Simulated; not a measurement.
# CP (doublet): wave-function methods side by side at distance C1–P2 = 5.365 Å, 6-31G, part 2 of 4

Gaussian basis; 6-31G, core rule «outside noble gas», up to 6 orbitals frozen.

### 7 CCSDT(Q) on UHF

The input, in.yaml:

```yaml
crystal:
  periodic: [false, false, false]
  atoms:
    - {symbol: C, position_ang: [0.000000, 0.000000, 0.000000]}
    - {symbol: P, position_ang: [0.000000, 0.000000, 5.365000]}
basis:
  gaussian: {orbitals: 6-31G}
magnetization: {spin_polarized: true, initial_magnetization: 1}
correlation: {method: ccsdt_q, electrons: outside_noble_gas}
```

Command:

```bash
$ dft run in.yaml --threads 1 --pin off --events-out ev --progress --plain --max-ram 2393MiB
```

Standard output:

```text
Functional definition: HF
  name "HF"
  cite "Fock, Z. Phys. 61, 126 (1930) doi:10.1007/BF01340294"
  parent pbe
  exchange = exact_x
  correlation = 0
422 factors; integrals over basis functions are off by at most 3.1e-8 eV
mean field evaluation 1: about -10259.0283 eV, gradient 2.3e1 eV
mean field evaluation 2: about -10259.0295 eV, gradient 2.3e1 eV
mean field evaluation 4: about -10110.0507 eV, gradient 9.7e1 eV
mean field evaluation 8: about -10289.4467 eV, gradient 6.0e0 eV
mean field evaluation 16: about -10290.9258 eV, gradient 9.3e-5 eV
mean field evaluation 32: about -10293.7670 eV, gradient 3.7e-4 eV
mean field evaluation 64: about -10293.7673 eV, gradient 6.5e-6 eV
mean field evaluation 96: about -10293.7673 eV, gradient 8.2e-5 eV
mean field evaluation 128: about -10293.7673 eV, gradient 1.9e-3 eV
mean field evaluation 160: about -10267.4653 eV, gradient 2.5e1 eV
mean field evaluation 192: about -10295.8867 eV, gradient 4.7e-7 eV
mean field evaluation 224: about -10295.8850 eV, gradient 4.1e-2 eV
mean field evaluation 256: about -10293.9371 eV, gradient 7.4e0 eV
mean field evaluation 288: about -10294.5976 eV, gradient 8.4e-1 eV
mean field evaluation 320: about -10295.8866 eV, gradient 4.4e-2 eV
mean field evaluation 352: about -10295.8867 eV, gradient 4.5e-6 eV
mean field evaluation 384: about -10293.6992 eV, gradient 2.3e0 eV
mean field evaluation 416: about -10295.8867 eV, gradient 1.0e-2 eV
mean field evaluation 448: about -10294.6048 eV, gradient 1.6e-3 eV
mean field evaluation 480: about -10293.7666 eV, gradient 2.2e-2 eV
mean field evaluation 512: about -10293.7137 eV, gradient 1.3e0 eV
mean field evaluation 544: about -10293.7673 eV, gradient 1.1e-4 eV
mean field evaluation 576: about -10293.7673 eV, gradient 5.0e-3 eV
mean field evaluation 608: about -10293.7673 eV, gradient 3.0e-2 eV
mean field evaluation 640: about -10293.7663 eV, gradient 1.6e-2 eV
mean field evaluation 672: about -10293.7673 eV, gradient 1.5e-3 eV
mean field evaluation 704: about -10293.7650 eV, gradient 3.3e-1 eV
mean field evaluation 736: about -10293.2567 eV, gradient 2.8e-1 eV
mean field evaluation 768: about -10293.3415 eV, gradient 1.6e-3 eV
mean field evaluation 800: about -10292.5158 eV, gradient 1.4e-2 eV
mean field evaluation 832: about -10292.4890 eV, gradient 1.8e-1 eV
mean field evaluation 864: about -10292.4870 eV, gradient 1.8e-1 eV
mean field evaluation 896: about -10292.4822 eV, gradient 1.8e-1 eV
mean field evaluation 928: about -10295.0782 eV, gradient 8.3e0 eV
mean field evaluation 960: about -10295.8867 eV, gradient 4.0e-4 eV
mean field evaluation 992: about -10294.6048 eV, gradient 2.0e-3 eV
mean field evaluation 1024: about -10294.6046 eV, gradient 1.2e-2 eV
mean field evaluation 1056: about -10294.6024 eV, gradient 5.1e-1 eV
mean field evaluation 1088: about -10293.7627 eV, gradient 5.7e-1 eV
mean field evaluation 1120: about -10293.7667 eV, gradient 2.1e-2 eV
mean field evaluation 1152: about -10293.7664 eV, gradient 8.9e-3 eV
mean field evaluation 1184: about -10293.7665 eV, gradient 2.4e-3 eV
mean field evaluation 1216: about -10293.6992 eV, gradient 2.3e0 eV
mean field evaluation 1248: about -10295.8872 eV, gradient 7.9e-3 eV
mean field evaluation 1280: about -10294.6051 eV, gradient 6.0e-2 eV
mean field evaluation 1312: about -10293.7673 eV, gradient 4.9e-2 eV
mean field evaluation 1344: about -10293.7665 eV, gradient 2.8e-2 eV
mean field evaluation 1376: about -10293.7662 eV, gradient 8.4e-2 eV
mean field evaluation 1408: about -10293.7667 eV, gradient 4.4e-4 eV
mean field evaluation 1440: about -10293.3362 eV, gradient 1.0e-2 eV
mean field evaluation 1472: about -10292.5031 eV, gradient 2.1e-2 eV
mean field evaluation 1504: about -10292.5014 eV, gradient 1.3e-1 eV
mean field evaluation 1536: about -10293.7664 eV, gradient 8.6e-3 eV
mean field evaluation 1568: about -10293.7667 eV, gradient 3.3e-3 eV
mean field evaluation 1600: about -10292.4936 eV, gradient 4.9e-1 eV
mean field evaluation 1632: about -10292.3288 eV, gradient 3.1e0 eV
mean field evaluation 1664: about -10292.4825 eV, gradient 1.8e-1 eV
mean field evaluation 1696: about -10292.4743 eV, gradient 1.8e-1 eV
mean field evaluation 1728: about -10293.7667 eV, gradient 8.8e-4 eV
mean field evaluation 1760: about -10292.5108 eV, gradient 2.0e-4 eV
mean field -10295.88717890 eV, -378.3668750214 hartree, gradient 3.5e-6 eV, S^2 2.752130; 56 other end points of the search recorded, 0 dependent functions left out
determinant -10295.88717890 eV, -378.3668750214 hartree, with singles and doubles -10297.32407917 eV, -378.4196801327 hartree
determinant -10295.88665909 eV, -378.3668559187 hartree, with singles and doubles -10297.32336532 eV, -378.4196538990 hartree
determinant -10294.60540502 eV, -378.3197707002 hartree, with singles and doubles -10292.97511429 eV, -378.2598586209 hartree
determinant -10294.60536648 eV, -378.3197692841 hartree, with singles and doubles -10292.97192835 eV, -378.2597415397 hartree
determinant -10294.60512473 eV, -378.3197603999 hartree, with singles and doubles -10293.01107693 eV, -378.2611802238 hartree
determinant -10294.60482436 eV, -378.3197493616 hartree, with singles and doubles -10293.00635213 eV, -378.2610065903 hartree
determinant -10294.60474828 eV, -378.3197465655 hartree, with singles and doubles -10293.00097984 eV, -378.2608091623 hartree
determinant -10293.76730295 eV, -378.2889710173 hartree, with singles and doubles -10299.02381927 eV, -378.4821444292 hartree
determinant -10293.76729167 eV, -378.2889706030 hartree, with singles and doubles -10299.00565117 eV, -378.4814767639 hartree
determinant -10293.76727625 eV, -378.2889700360 hartree, with singles and doubles -10299.02293590 eV, -378.4821119657 hartree
determinant -10293.76674036 eV, -378.2889503426 hartree, with singles and doubles -10299.01855337 eV, -378.4819509110 hartree
determinant -10293.76670877 eV, -378.2889491817 hartree, with singles and doubles -10299.05544938 eV, -378.4833068143 hartree
determinant -10293.76667898 eV, -378.2889480869 hartree, with singles and doubles -10299.05576208 eV, -378.4833183057 hartree
determinant -10293.76656457 eV, -378.2889438822 hartree, with singles and doubles -10299.05849239 eV, -378.4834186428 hartree
determinant -10293.76646303 eV, -378.2889401507 hartree, with singles and doubles -10299.03567798 eV, -378.4825802288 hartree
determinant -10293.76645270 eV, -378.2889397712 hartree, with singles and doubles -10299.03668658 eV, -378.4826172939 hartree
determinant -10293.35409234 eV, -378.2737858075 hartree, with singles and doubles -10295.31938751 eV, -378.3460090728 hartree
determinant -10293.35031615 eV, -378.2736470352 hartree, with singles and doubles -10295.35452613 eV, -378.3473003933 hartree
determinant -10293.34882741 eV, -378.2735923250 hartree, with singles and doubles -10295.35398327 eV, -378.3472804434 hartree
determinant -10293.34685521 eV, -378.2735198480 hartree, with singles and doubles -10295.35411884 eV, -378.3472854258 hartree
determinant -10293.34446883 eV, -378.2734321499 hartree, with singles and doubles -10295.35263670 eV, -378.3472309580 hartree
determinant -10293.34402640 eV, -378.2734158911 hartree, with singles and doubles -10295.35318132 eV, -378.3472509724 hartree
determinant -10293.34150539 eV, -378.2733232454 hartree, with singles and doubles -10295.35130765 eV, -378.3471821165 hartree
determinant -10293.34016490 eV, -378.2732739834 hartree, with singles and doubles -10295.35085978 eV, -378.3471656576 hartree
determinant -10293.33644105 eV, -378.2731371347 hartree, with singles and doubles -10295.35003638 eV, -378.3471353982 hartree
determinant -10292.51594755 eV, -378.2429845544 hartree, with singles and doubles -10295.21494937 eV, -378.3421710420 hartree
determinant -10292.51232499 eV, -378.2428514280 hartree, with singles and doubles -10295.30320759 eV, -378.3454144718 hartree
determinant -10292.51228530 eV, -378.2428499693 hartree, with singles and doubles -10295.30301599 eV, -378.3454074304 hartree
determinant -10292.51080073 eV, -378.2427954126 hartree, with singles and doubles -10295.30374590 eV, -378.3454342541 hartree
determinant -10292.51076797 eV, -378.2427942085 hartree, with singles and doubles -10295.30336017 eV, -378.3454200792 hartree
determinant -10292.50879523 eV, -378.2427217116 hartree, with singles and doubles -10295.30454576 eV, -378.3454636488 hartree
determinant -10292.50821264 eV, -378.2427003018 hartree, with singles and doubles -10295.30469194 eV, -378.3454690208 hartree
determinant -10292.50617007 eV, -378.2426252389 hartree, with singles and doubles -10295.30451774 eV, -378.3454626191 hartree
determinant -10292.50589892 eV, -378.2426152742 hartree, with singles and doubles -10295.30578931 eV, -378.3455093483 hartree
determinant -10292.50531552 eV, -378.2425938348 hartree, with singles and doubles -10295.30566383 eV, -378.3455047370 hartree
determinant -10292.50317397 eV, -378.2425151343 hartree, with singles and doubles -10295.30459683 eV, -378.3454655254 hartree
determinant -10292.49787988 eV, -378.2423205800 hartree, with singles and doubles -10295.30804837 eV, -378.3455923673 hartree
determinant -10290.92583073 eV, -378.1845488392 hartree, with singles and doubles -10293.60234867 eV, -378.2829090592 hartree
determinant -10295.88717890 eV, -378.3668750214 hartree, with singles and doubles -10297.32417445 eV, -378.4196836340 hartree
determinant -10295.88665909 eV, -378.3668559187 hartree, with singles and doubles -10297.32346294 eV, -378.4196574866 hartree
determinant -10294.60540502 eV, -378.3197707002 hartree, with singles and doubles -10295.39116964 eV, -378.3486470175 hartree
determinant -10294.60536648 eV, -378.3197692841 hartree, with singles and doubles -10295.39113062 eV, -378.3486455834 hartree
determinant -10294.60512473 eV, -378.3197603999 hartree, with singles and doubles -10295.39086783 eV, -378.3486359261 hartree
determinant -10294.60482436 eV, -378.3197493616 hartree, with singles and doubles -10295.39064477 eV, -378.3486277289 hartree
determinant -10294.60474828 eV, -378.3197465655 hartree, with singles and doubles -10295.39036884 eV, -378.3486175887 hartree
determinant -10293.76730295 eV, -378.2889710173 hartree, with singles and doubles -10297.01747067 eV, -378.4084124781 hartree
determinant -10293.76729167 eV, -378.2889706030 hartree, with singles and doubles -10297.01716536 eV, -378.4084012581 hartree
determinant -10293.76727625 eV, -378.2889700360 hartree, with singles and doubles -10297.01747533 eV, -378.4084126492 hartree
determinant -10293.76674036 eV, -378.2889503426 hartree, with singles and doubles -10297.01719573 eV, -378.4084023742 hartree
determinant -10293.76670877 eV, -378.2889491817 hartree, with singles and doubles -10297.01767795 eV, -378.4084200952 hartree
determinant -10293.76667898 eV, -378.2889480869 hartree, with singles and doubles -10297.01762890 eV, -378.4084182930 hartree
determinant -10293.76656457 eV, -378.2889438822 hartree, with singles and doubles -10297.01775312 eV, -378.4084228579 hartree
determinant -10293.76646303 eV, -378.2889401507 hartree, with singles and doubles -10297.01737263 eV, -378.4084088751 hartree
determinant -10293.76645270 eV, -378.2889397712 hartree, with singles and doubles -10297.01737365 eV, -378.4084089124 hartree
determinant -10293.35409234 eV, -378.2737858075 hartree, with singles and doubles -10295.36875607 eV, -378.3478233342 hartree
determinant -10293.35031615 eV, -378.2736470352 hartree, with singles and doubles -10295.36748692 eV, -378.3477766937 hartree
determinant -10293.34882741 eV, -378.2735923250 hartree, with singles and doubles -10295.36685831 eV, -378.3477535927 hartree
determinant -10293.34685521 eV, -378.2735198480 hartree, with singles and doubles -10295.36654161 eV, -378.3477419541 hartree
determinant -10293.34446883 eV, -378.2734321499 hartree, with singles and doubles -10295.36496634 eV, -378.3476840640 hartree
determinant -10293.34402640 eV, -378.2734158911 hartree, with singles and doubles -10295.36545415 eV, -378.3477019908 hartree
determinant -10293.34150539 eV, -378.2733232454 hartree, with singles and doubles -10295.36391806 eV, -378.3476455402 hartree
determinant -10293.34016490 eV, -378.2732739834 hartree, with singles and doubles -10295.36342218 eV, -378.3476273171 hartree
determinant -10293.33644105 eV, -378.2731371347 hartree, with singles and doubles -10295.36194022 eV, -378.3475728561 hartree
determinant -10292.51594755 eV, -378.2429845544 hartree, with singles and doubles -10295.22062581 eV, -378.3423796475 hartree
determinant -10292.51232499 eV, -378.2428514280 hartree, with singles and doubles -10295.21922626 eV, -378.3423282149 hartree
determinant -10292.51228530 eV, -378.2428499693 hartree, with singles and doubles -10295.21915225 eV, -378.3423254949 hartree
determinant -10292.51080073 eV, -378.2427954126 hartree, with singles and doubles -10295.21859822 eV, -378.3423051349 hartree
determinant -10292.51076797 eV, -378.2427942085 hartree, with singles and doubles -10295.21857399 eV, -378.3423042444 hartree
determinant -10292.50879523 eV, -378.2427217116 hartree, with singles and doubles -10295.21809513 eV, -378.3422866467 hartree
determinant -10292.50821264 eV, -378.2427003018 hartree, with singles and doubles -10295.21796837 eV, -378.3422819884 hartree
determinant -10292.50617007 eV, -378.2426252389 hartree, with singles and doubles -10295.21704427 eV, -378.3422480281 hartree
determinant -10292.50589892 eV, -378.2426152742 hartree, with singles and doubles -10295.21706459 eV, -378.3422487748 hartree
determinant -10292.50531552 eV, -378.2425938348 hartree, with singles and doubles -10295.21691337 eV, -378.3422432177 hartree
determinant -10292.50317397 eV, -378.2425151343 hartree, with singles and doubles -10295.21584876 eV, -378.3422040938 hartree
determinant -10292.49787988 eV, -378.2423205800 hartree, with singles and doubles -10295.21407747 eV, -378.3421390004 hartree
determinant -10290.92583073 eV, -378.1845488392 hartree, with no singles and doubles
6 core orbitals not correlated: weight in the atoms' cores, before any rotation towards them, 1.000 or more for the frozen orbitals, at most 0.000 for the correlated occupied ones
reference -10295.88717890 eV, -378.3668750214 hartree; 5, 4 occupied and 11, 12 virtual orbitals, 422 factors
second order -0.94824900 eV of doubles, -0.00000000 eV of singles
cycle   1  -1.24628705 eV  change   -3.0e-1 eV  update   4.8e-2
cycle   2  -1.44143485 eV  change   -2.0e-1 eV  update   2.2e-2
cycle   3  -1.45294353 eV  change   -1.2e-2 eV  update   4.1e-3
cycle   4  -1.45400337 eV  change   -1.1e-3 eV  update   5.4e-4
cycle   5  -1.45369385 eV  change    3.1e-4 eV  update   1.3e-4
cycle   6  -1.45374068 eV  change   -4.7e-5 eV  update   3.7e-5
cycle   7  -1.45375521 eV  change   -1.5e-5 eV  update   2.1e-5
cycle   8  -1.45374718 eV  change    8.0e-6 eV  update   1.3e-5
cycle   9  -1.45374168 eV  change    5.5e-6 eV  update   1.1e-5
cycle  10  -1.45374608 eV  change   -4.4e-6 eV  update   9.2e-6
cycle  11  -1.45374673 eV  change   -6.5e-7 eV  update   8.6e-6
cycle  12  -1.45374816 eV  change   -1.4e-6 eV  update   8.1e-6
cycle  13  -1.45374433 eV  change    3.8e-6 eV  update   7.7e-6
cycle  14  -1.45374504 eV  change   -7.1e-7 eV  update   7.9e-6
cycle  15  -1.45374585 eV  change   -8.1e-7 eV  update   8.5e-6
cycle  16  -1.45374638 eV  change   -5.3e-7 eV  update   8.2e-6
cycle  17  -1.45374681 eV  change   -4.3e-7 eV  update   8.7e-6
cycle  18  -1.45374668 eV  change    1.3e-7 eV  update   1.5e-5
cycle  19  -1.45374621 eV  change    4.7e-7 eV  update   1.5e-5
cycle  20  -1.45374583 eV  change    3.8e-7 eV  update   1.2e-5
cycle  21  -1.45374577 eV  change    6.3e-8 eV  update   1.1e-5
cycle  22  -1.45374643 eV  change   -6.6e-7 eV  update   1.2e-5
cycle  23  -1.45374714 eV  change   -7.2e-7 eV  update   1.1e-5
cycle  24  -1.45374722 eV  change   -8.2e-8 eV  update   1.1e-5
cycle   1  -1.45374632 eV  update   3.1e-5
cycle   2  -1.45374640 eV  change   -8.1e-8 eV  update   3.5e-5
cycle   3  -1.45374682 eV  change   -4.2e-7 eV  update   5.6e-5
cycle   4  -1.45374670 eV  change    1.1e-7 eV  update   1.4e-4
cycle   5  -1.45374647 eV  change    2.3e-7 eV  update   1.9e-4
cycle   6  -1.45374639 eV  change    8.0e-8 eV  update   1.3e-4
cycle   7  -1.45374640 eV  change   -1.2e-8 eV  update   7.8e-5
cycle   8  -1.45374650 eV  change   -9.7e-8 eV  update   8.7e-5
cycle   9  -1.45374673 eV  change   -2.3e-7 eV  update   7.4e-5
cycle  10  -1.45374673 eV  change   7.8e-10 eV  update   1.6e-4
cycle  11  -1.45374674 eV  change   -7.7e-9 eV  update   1.7e-4
cycle  12  -1.45374635 eV  change    3.9e-7 eV  update   4.5e-5
cycle  13  -1.45374618 eV  change    1.7e-7 eV  update   1.9e-4
cycle  14  -1.45374702 eV  change   -8.4e-7 eV  update   3.5e-4
cycle  15  -1.45374829 eV  change   -1.3e-6 eV  update   4.8e-4
cycle  16  -1.45374916 eV  change   -8.7e-7 eV  update   8.2e-4
cycle  17  -1.45374957 eV  change   -4.1e-7 eV  update   1.0e-3
cycle  18  -1.45374935 eV  change    2.2e-7 eV  update   7.6e-4
cycle  19  -1.45374939 eV  change   -3.7e-8 eV  update   2.0e-4
cycle  20  -1.45374984 eV  change   -4.5e-7 eV  update   2.6e-4
cycle  21  -1.45375026 eV  change   -4.2e-7 eV  update   3.1e-4
cycle  22  -1.45375091 eV  change   -6.5e-7 eV  update   3.0e-4
cycle  23  -1.45375104 eV  change   -1.3e-7 eV  update   2.1e-4
cycle  24  -1.45375098 eV  change    6.3e-8 eV  update   3.4e-4
cycle  25  -1.45375088 eV  change    1.0e-7 eV  update   2.4e-4
cycle  26  -1.45375083 eV  change    5.4e-8 eV  update   1.5e-4
cycle  27  -1.45375086 eV  change   -3.2e-8 eV  update   2.5e-4
cycle  28  -1.45375097 eV  change   -1.1e-7 eV  update   1.1e-4
cycle  29  -1.45375104 eV  change   -7.2e-8 eV  update   2.5e-5
cycle  30  -1.45375108 eV  change   -4.6e-8 eV  update   2.5e-5
cycle  31  -1.45375107 eV  change    1.1e-8 eV  update   1.1e-5
cycle  32  -1.45375106 eV  change    1.5e-8 eV  update   1.9e-5
cycle  33  -1.45375104 eV  change    2.1e-8 eV  update   8.3e-6
cycle  34  -1.45375103 eV  change    6.3e-9 eV  update   1.1e-5
cycle  35  -1.45375104 eV  change   -5.4e-9 eV  update   1.5e-5
cycle  36  -1.45375105 eV  change   -1.0e-8 eV  update   9.0e-6
cycle  37  -1.45375105 eV  change   -5.9e-9 eV  update   1.0e-5
cycle  38  -1.45375106 eV  change   -3.1e-9 eV  update   7.7e-6
cycle  39  -1.45375105 eV  change    3.5e-9 eV  update   1.1e-6
perturbative correction 0.00004942 eV, 0.0000018161 hartree
Total energy: -10297.34088053 eV, -378.4202975711 hartree
```

It took 15 s on 1 thread of AMD EPYC 9B14, shared host.

From the report: ⟨S²⟩ of the determinant 2.752 (pure doublet: 0.75); correlation -1.4537 eV; T1 0.004; largest double amplitude 0.14. The determinant is far from a pure spin state, so its energy mixes those of several spin states (harmless only where they are near-degenerate, as at dissociation).

(Continued in part 3 of 4.)
